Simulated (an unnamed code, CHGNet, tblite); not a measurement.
# Elastic constant C11 of zinc-blende GaP: levels of theory against measurement

Reference value: 140 GPa (measured, temperature not stated, no zero-point or thermal correction; as tabulated in Råsander and Moram (2015), arXiv:1505.02379).

| level (code) | value (GPa) | cell (Å³/atom) |
|---|---|---|
| GFN2-xTB (tblite) | ___ | 22.99 |
| CHGNet 0.3.0 (CHGNet) | 99.6 | 20.82 |
| LDA (unnamed code) | 142 | 19.59 |
| PBE (unnamed code) | 125 | 20.87 |
| PBEsol (unnamed code) | 135 | 20.11 |
| r²SCAN (unnamed code) | 142 | 20.25 |
| B3LYP (VWN-RPA form) (unnamed code) | 132 | 21.15 |
| LC-ωPBE (unnamed code) | ___ | 19.47 |
| PBE0 (unnamed code) | ___ | 20.35 |
| r²SCAN0 (unnamed code) | ___ | 20.05 |
| r²SCANh (unnamed code) | 147 | 20.17 |
| Hartree–Fock (unnamed code) | 159 | 21.35 |

Task: Some entries are withheld; supply them.

Result: 
- GFN2-xTB (tblite), value (GPa): 65.7
- LC-ωPBE (unnamed code), value (GPa): 171
- PBE0 (unnamed code), value (GPa): 144
- r²SCAN0 (unnamed code), value (GPa): 153

Differences against the reference: GFN2-xTB -53 %, CHGNet 0.3.0 -29 %, LDA +1.4 %, PBE -10.7 %, PBEsol -3.6 %, r²SCAN +1.4 %, B3LYP (VWN-RPA form) -5.7 %, LC-ωPBE +22 %, PBE0 +2.9 %, r²SCAN0 +9.3 %, r²SCANh +5.0 %, Hartree–Fock +13.6 %.

The reference's temperature isn't stated, so close values are not ranked against it. Off by more than 25 % (a bound picked here): GFN2-xTB (-53 %), CHGNet 0.3.0 (-29 %).

The reference has no zero-point or thermal correction, while the calculations are for a static lattice, so the differences are not the levels' errors alone. A static lattice is as a rule stiffer than a warm one, by over a tenth in soft solids.  GFN2-xTB: the method was fitted mainly to molecules. GFN2-xTB: the run uses a supercell at the zone centre in place of a k mesh. Each level is taken at its own relaxed cell. Cutoffs and k meshes differ between the levels. The unnamed code's density-functional and Hartree–Fock values are scalar-relativistic unless marked +SOC, with PAW data made under PBE.

Machine-learned potentials (CHGNet 0.3.0) are trained on DFT data, which may include these solids.

Differences are worked out from the printed values.
